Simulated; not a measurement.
# BH2(NH2) (BNH₄): single points with varied inputs

Aim: run BH2(NH2) (BNH₄) under a spread of inputs, and see what each costs and gives.

Program: an electronic-structure code, Gaussian basis. Level of theory: the settings change from run to run. These are calculated values, not measurements.

### 1 The relaxed structure

An earlier PBE-D4/def2-TZVP relaxation fixed the geometry.

6 atoms, charge 0, spin multiplicity 1.

Atoms are counted from 1 here; the program's logs count them from 0.

Bond lengths: B1–H2 1.203 Å, B1–H3 1.203 Å, B1–N4 1.393 Å, N4–H5 1.015 Å, N4–H6 1.015 Å. Angles: H2–B1–H3 122.3°, H2–B1–N4 118.9°, H3–B1–N4 118.9°, B1–N4–H5 123.4°, B1–N4–H6 123.4°, H5–N4–H6 113.3°.

Coordinates:

```
B     0.34393    0.59696    0.00371
H     1.35787    0.67871    0.64558
H    -0.09030    1.52112   -0.63198
N    -0.35144   -0.60988   -0.00377
H    -1.21268   -0.75460   -0.52083
H    -0.04739   -1.43230    0.50729
```

### 2 HSE06/def2-mTZVPP

Options: charge +1, multiplicity 2.

Input file in.yaml:

```yaml
crystal:
  periodic: [false, false, false]
  atoms:
    - {symbol: B, position_ang: [0.343935, 0.596956, 0.003713]}
    - {symbol: H, position_ang: [1.357875, 0.678712, 0.645582]}
    - {symbol: H, position_ang: [-0.090304, 1.521120, -0.631980]}
    - {symbol: N, position_ang: [-0.351443, -0.609876, -0.003772]}
    - {symbol: H, position_ang: [-1.212680, -0.754598, -0.520827]}
    - {symbol: H, position_ang: [-0.047394, -1.432305, 0.507293]}
basis:
  gaussian: {orbitals: def2-mTZVPP}
total_charge: 1
magnetization: {spin_polarized: true, initial_magnetization: 1}
hamiltonian: {xc: {name: HSE06}}
scf: {omitted_lower_state_checks: [starts]}
```

Run with:

```
$ dft run in.yaml --threads 4 --pin off --events-out ev --progress --plain --max-ram 3916MiB
```

Standard output:

```text
Functional definition: HSE06
  name "HSE06"
  cite "Heyd, Scuseria & Ernzerhof, J. Chem. Phys. 118, 8207 (2003) doi:10.1063/1.1564060"
  cite "Krukau, Vydrov, Izmaylov & Scuseria, J. Chem. Phys. 125, 224106 (2006) doi:10.1063/1.2404663"
  cite "Heyd & Scuseria, J. Chem. Phys. 120, 7274 (2004) doi:10.1063/1.1668634"
  cite "Ernzerhof & Perdew, J. Chem. Phys. 109, 3313 (1998) doi:10.1063/1.476928"
  cite "Perdew, Burke & Ernzerhof, Phys. Rev. Lett. 77, 3865 (1996) doi:10.1103/PhysRevLett.77.3865"
  parent pbe
  parameter a = 0.25
  parameter omega = 0.11/bohr
  # The whole range is PBE's own exchange, as in plane waves. The composition of these papers is wPBEh.
  exchange = pbe_x - a*pbe_x_sr(omega) + a*exact_x_sr(omega)
  correlation = pbe_c
these checks for a lower state are left out or cut short: starts
560 factors; their error is unknown
55 factors; integrals over basis functions are off by at most 1.1e-6 eV
mean field evaluation 1: about -2204.2219 eV, gradient 6.2e1 eV
mean field evaluation 2: about -2177.8366 eV, gradient 8.4e1 eV
mean field evaluation 4: about -2216.1371 eV, gradient 2.1e1 eV
mean field evaluation 8: about -2218.8778 eV, gradient 1.8e-1 eV
mean field evaluation 16: about -2218.8721 eV, gradient 2.1e-4 eV
mean field evaluation 32: about -2218.8721 eV, gradient 2.1e-5 eV
mean field -2218.87205298 eV, -81.5420439416 hartree, gradient 5.7e-6 eV, S^2 0.753130; 0 other end points of the search recorded, 0 dependent functions left out
reference -2218.87208312 eV, -81.5420450492 hartree; 8, 7 occupied and 55, 56 virtual orbitals, 560 factors
Total energy: -2218.87208312 eV, -81.5420450492 hartree
Checks for a lower state left out: starts
```

Wall time 0.85 s (4 threads of Intel Xeon Platinum 8488C, shared host).

⟨S²⟩ 0.753.

### 3 PBE-QIDH/STO-3G

This run has unrestricted orbitals.

in.yaml, as its differences from that of step 2:

```diff
@@ -10,6 +10,5 @@
 basis:
-  gaussian: {orbitals: def2-mTZVPP}
-total_charge: 1
-magnetization: {spin_polarized: true, initial_magnetization: 1}
-hamiltonian: {xc: {name: HSE06}}
+  gaussian: {orbitals: STO-3G}
+magnetization: {spin_polarized: true, initial_magnetization: 0}
+hamiltonian: {xc: {name: PBE-QIDH}}
 scf: {omitted_lower_state_checks: [starts]}
```

The command is unchanged.

Standard output, cut to the lines that bear on the results:

```text
Functional definition: PBE-QIDH
  name "PBE-QIDH"
  cite "Brémond, Sancho-García, Pérez-Jiménez & Adamo, J. Chem. Phys. 141, 031101 (2014) doi:10.1063/1.4890314"
  cite "Perdew, Burke & Ernzerhof, Phys. Rev. Lett. 77, 3865 (1996) doi:10.1103/PhysRevLett.77.3865"
[...]
187 factors; integrals over basis functions are off by at most 3.4e-5 eV
[...]
mean field -2197.81396927 eV, -80.7681736389 hartree, gradient 8.7e-7 eV, S^2 0.000000; 0 other end points of the search recorded, 0 dependent functions left out
2 core orbitals not correlated: weight in the atoms' cores, before any rotation towards them, 1.000 or more for the frozen orbitals, at most 0.000 for the correlated occupied ones
reference -2197.81397474 eV, -80.7681738397 hartree; 6, 6 occupied and 6, 6 virtual orbitals, 187 factors
second order -2.96231813 eV of doubles, -0.00000000 eV of singles
Total energy: -2198.80141411 eV, -80.8044615675 hartree
Checks for a lower state left out: starts
```

It took 0.2 s on 4 threads of Intel Xeon Platinum 8488C, shared host.

⟨S²⟩ 0.000.

### 4 PBE0/6-31G*

Set apart from the defaults: the search for lower states set to off.

in.yaml, as its differences from that of step 3:

```diff
@@ -10,5 +10,5 @@
 basis:
-  gaussian: {orbitals: STO-3G}
-magnetization: {spin_polarized: true, initial_magnetization: 0}
-hamiltonian: {xc: {name: PBE-QIDH}}
-scf: {omitted_lower_state_checks: [starts]}
+  gaussian: {orbitals: "6-31G*"}
+hamiltonian: {xc: {name: PBE0}}
+scf: {lower_state_search: off}
+output: {forces: true}
```

Same command.

Standard output, cut to the lines that bear on the results:

```text
Functional definition: PBE0
  name "PBE0"
  cite "Adamo & Barone, J. Chem. Phys. 110, 6158 (1999) doi:10.1063/1.478522"
  cite "Perdew, Burke & Ernzerhof, Phys. Rev. Lett. 77, 3865 (1996) doi:10.1103/PhysRevLett.77.3865"
  parent pbe
[...]
406 factors; integrals over basis functions are off by at most 6.6e-4 eV
[...]
mean field -2229.26785683 eV, -81.9240826865 hartree, gradient 4.9e-6 eV, S^2 0.000000; 0 other end points of the search recorded, 0 dependent functions left out
[...]
reference -2229.26787308 eV, -81.9240832837 hartree; 8, 8 occupied and 30, 30 virtual orbitals, 406 factors
Total energy: -2229.26787308 eV, -81.9240832837 hartree
Atom 0 at     0.343935     0.596956     0.003713 Å, force    -0.047307    -0.082401    -0.000856 eV/Å
Atom 1 at     1.357875     0.678712     0.645582 Å, force    -0.063949    -0.002016    -0.041375 eV/Å
Atom 2 at    -0.090304     1.521120    -0.631980 Å, force     0.029906    -0.056626     0.041192 eV/Å
Atom 3 at    -0.351443    -0.609876    -0.003772 Å, force    -0.071212    -0.124100    -0.000557 eV/Å
Atom 4 at    -1.212680    -0.754598    -0.520827 Å, force     0.225727     0.045777     0.132754 eV/Å
Atom 5 at    -0.047394    -1.432305     0.507293 Å, force    -0.073165     0.219366    -0.131159 eV/Å
Dipole moment:    -0.221586    -0.384578    -0.002381 e Å
Checks for a lower state left out: stability, starts, cluster_reference, orbital_swaps, neighbouring_geometries, increment
```

Run time: 0.2 s. Hardware: 4 threads of Intel Xeon Platinum 8488C, shared host.

Largest force 0.266 eV/Å, dipole 2.13 D.

### 5 B97/6-31G

This run has atoms shaken by 0.08 Å, a point charge of -1.00 e beside it, the search for lower states set to off.

Input file in.yaml:

```yaml
crystal:
  periodic: [false, false, false]
  atoms:
    - {symbol: B, position_ang: [0.340849, 0.598728, -0.165539]}
    - {symbol: H, position_ang: [1.293727, 0.754359, 0.690399]}
    - {symbol: H, position_ang: [-0.129372, 1.490837, -0.676892]}
    - {symbol: N, position_ang: [-0.269952, -0.620198, 0.024476]}
    - {symbol: H, position_ang: [-1.172150, -0.835605, -0.545782]}
    - {symbol: H, position_ang: [-0.114189, -1.407332, 0.508440]}
basis:
  gaussian: {orbitals: 6-31G, point_charges: [{charge: -1.00, position_ang: [4.712, -0.604, 0.635]}]}
hamiltonian: {xc: {name: B97}}
scf: {lower_state_search: off}
output: {forces: true}
```

Same command.

Standard output, cut to the lines that bear on the results:

```text
Functional definition: B97
  name "B97"
  cite "Becke, J. Chem. Phys. 107, 8554 (1997) doi:10.1063/1.475007"
[...]
      + integral(e_c_pw_opposite_spin*poly(b97_u_opposite, cos0, cos1, cos2))
[...]
386 factors; integrals over basis functions are off by at most 2.5e-4 eV
[...]
mean field -2230.25553082 eV, -81.9603790363 hartree, gradient 3.3e-6 eV, S^2 0.000000; 0 other end points of the search recorded, 0 dependent functions left out
[...]
reference -2230.25554316 eV, -81.9603794896 hartree; 8, 8 occupied and 18, 18 virtual orbitals, 386 factors
Total energy: -2230.25554316 eV, -81.9603794896 hartree
Atom 0 at     0.340849     0.598728    -0.165539 Å, force     2.842558    -0.488370     4.146507 eV/Å
Atom 1 at     1.293727     0.754359     0.690399 Å, force    -0.904431     0.088630    -1.606104 eV/Å
Atom 2 at    -0.129372     1.490837    -0.676892 Å, force    -0.770666     1.135214    -1.451493 eV/Å
Atom 3 at    -0.269952    -0.620198     0.024476 Å, force    -4.973319     1.716861    -4.795763 eV/Å
Atom 4 at    -1.172150    -0.835605    -0.545782 Å, force     1.815139     0.677201     1.017679 eV/Å
Atom 5 at    -0.114189    -1.407332     0.508440 Å, force     1.965247    -3.078944     2.686740 eV/Å
Dipole moment:    -0.139546    -0.403152    -0.027262 e Å
Checks for a lower state left out: stability, starts, cluster_reference, orbital_swaps, neighbouring_geometries, increment
```

Run time: 0.3 s. Hardware: 4 threads of Intel Xeon Platinum 8488C, shared host.

Largest force 7.119 eV/Å, dipole 2.05 D.

### 6 All runs side by side

| level | charge | multiplicity | geometry | functions | energy (eV) | time |
| --- | --- | --- | --- | --- | --- | --- |
| HSE06/def2-mTZVPP | 1 | 2 | relaxed | 63 | -2218.872 | 0.85 s |
| PBE-QIDH/STO-3G | 0 | 1 | relaxed | 14 | -2198.801 | 0.2 s |
| PBE0/6-31G* | 0 | 1 | relaxed | 38 | -2229.268 | 0.2 s |
| B97/6-31G | 0 | 1 | shaken, point charge | 26 | -2230.256 | 0.3 s |

### 7 Outcome

| quantity | value |
| --- | --- |
| runs | 4 |
| quickest | PBE-QIDH/STO-3G, 0.2 s |
| slowest | HSE06/def2-mTZVPP, 0.85 s |
| spread of total energies, same state and geometry | 30.5 eV |

**Reading.** HSE06/def2-mTZVPP took 4 times as long as PBE-QIDH/STO-3G. The totals spread over 30 eV; they can't be compared across methods or bases. At the PBE-D4/def2-TZVP geometry and in the same state, other levels leave forces up to 0.27 eV/Å (PBE0/6-31G*), against 7.1 eV/Å where the atoms were moved.
